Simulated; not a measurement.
# PBE against other levels and measurement: rock-salt MgSe

Programs: an electronic-structure code.

### Question
For which of these properties of rock-salt MgSe does PBE miss the measurement, in which direction and by how much: lattice constant a, formation enthalpy?

### Answer
PBE is well off the measurement for the lattice constant a (+0.88 %); formation enthalpy (+0.279 eV/atom, at least halved by r²SCAN, HSE06).

```csv
property,PBE,LDA,PBEsol,r²SCAN,HSE06,reference,PBE less reference
equilibrium lattice constant a (Å),5.508,5.391,5.450,5.472,5.465,5.46*,+0.88 %
bulk modulus B0 (GPa),60.6,69.1,64.7,66.2,66.3,–,–
cohesive energy (eV/atom),3.30,3.94,3.62,3.58,3.36,–,–
"band gap (eV), at the measured cell, all with SOC",1.68 (indirect),1.51,1.63,2.35,2.52,–,–
zone-centre TO phonon frequency (cm⁻¹),172,196,–,183,–,–,–
LO(Γ) frequency (cm⁻¹),298,312,–,315,–,–,–
elastic constant C11 (GPa),114,136,127,125,125,–,–
elastic constant C44 (GPa),42.3,45.7,43.0,48.4,46.4,–,–
Voigt–Reuss–Hill shear modulus (GPa),41.4,47.3,44.3,46.5,45.4,–,–
formation enthalpy (eV/atom),-1.241,-1.293,-1.263,-1.462,-1.402,-1.52*,+0.279 eV/atom
"Γ–Γ gap (eV), at the measured cell, all with SOC",2.44,2.20,2.33,3.35,3.42,–,–
```

Where no measured value is used, PBE differs from HSE06 by -8.6 % in the bulk modulus; from HSE06 by -0.06 eV/atom in the cohesive energy; from HSE06 by -0.84 eV in the band gap; from r²SCAN by -6.0 % in the zone-centre TO phonon frequency; from r²SCAN by -5.4 % in the zone-centre LO phonon frequency; from HSE06 by -8.8 % in the elastic constant C11; from HSE06 by -8.8 % in the elastic constant C44; from HSE06 by -8.8 % in the Voigt–Reuss–Hill shear modulus; from HSE06 by -0.98 eV in the direct gap at Γ.

A star marks values at room or unstated temperature without corrections; heat and zero-point motion as a rule enlarge cells and lower moduli and gaps.

Called well off beyond 0.250 eV/atom for the formation enthalpy (bounds picked here from the quality of each reference); against an uncorrected reference the lattice constant a is called beyond 0.5 % where a correction would as a rule widen the miss, else beyond 3 %.

Free atoms are spin-polarised, in the lowest state found; at levels without +SOC their spin–orbit coupling is left out.

Differences are worked out from the printed values.

The references are measured values: lattice constant a room temperature, formation enthalpy room temperature.

Unless a row names a cell, each level is at its own relaxed cell.

Density-functional gaps are differences of (generalised) Kohn–Sham levels.

Caveats: exact exchange on metals is sensitive to the k mesh and can open a false gap (HSE06). The program's density-functional and Hartree–Fock values are scalar-relativistic unless marked +SOC, with PAW data made under PBE.

References as tabulated in Lucero et al. (2012), arXiv:1111.4515; Zhang et al. (2018), doi:10.1038/s41524-018-0065-z.
